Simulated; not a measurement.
In plane-wave PAW PBE, Cr in the bcc (W type) structure (Im-3m) relaxes to a = 2.866 Å.

Electronic character: metallic (no gap). The magnetic state found is antiferromagnetic.

The bulk modulus is 181 GPa. The elastic constants imply a Debye temperature near 596 K.

Measured, for comparison: a (Å) 2.877 [static lattice; 0 K; as given in H. Levämäki, M. P. J. Punkkinen, K. Kokko et al., Physical Review B (2014), arXiv:1402.3671] against 2.866; B₀ (GPa) 194 [static lattice; 0 K; sources disagree; as given in H. Levämäki, M. P. J. Punkkinen, K. Kokko et al., Physical Review B (2014), arXiv:1402.3671] against 181. The calculation is for a static lattice.

Symmetry was held in the PBE relaxation, as lowered by the spin order. Spin order of the final state: antiferromagnetic, chosen from 3 collinear starts compared on coarse meshes (ties went to the first, and starts can fall back to one state), not a proven ground state. Textbook magnetic order: a spin-density-wave antiferromagnet. As this level gives no gap, shear constants depend on the k-mesh and smearing (Fermi–Dirac, 0.1 eV here).

Potentials: the later of the program's two PAW sets.
